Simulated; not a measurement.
In plane-wave PAW r²SCAN, NbSi2 in the hexagonal phase (P6_222; Nb on 3c, Si on 6i) relaxes to a = 4.796 Å, c = 6.578 Å. Its formation energy from the elements is -0.54 eV/atom, with no fitted shifts.

Electronic character: metallic (no gap). Gap from r²SCAN with spin–orbit coupling: none (metallic).

The bulk modulus is 182 GPa. Bader charges are Nb +0.90, Si -0.45 e.

Measured, for comparison: ΔH_f (eV/atom) -0.56 [room temperature; 298 K; as given in Amanda Wang, Ryan Kingsbury, Matthew McDermott et al., Scientific Reports (2021), doi:10.1038/s41598-021-94550-5] against -0.54. The calculation is for a static lattice.

Symmetry was held in the r²SCAN relaxation. The run is not spin-polarised. The references are the lowest solids computed at this level, not always the standard phases. Scalar-relativistic: spin–orbit coupling is off unless named, which matters more the heavier the elements.

Potentials: the later of the program's two PAW sets.
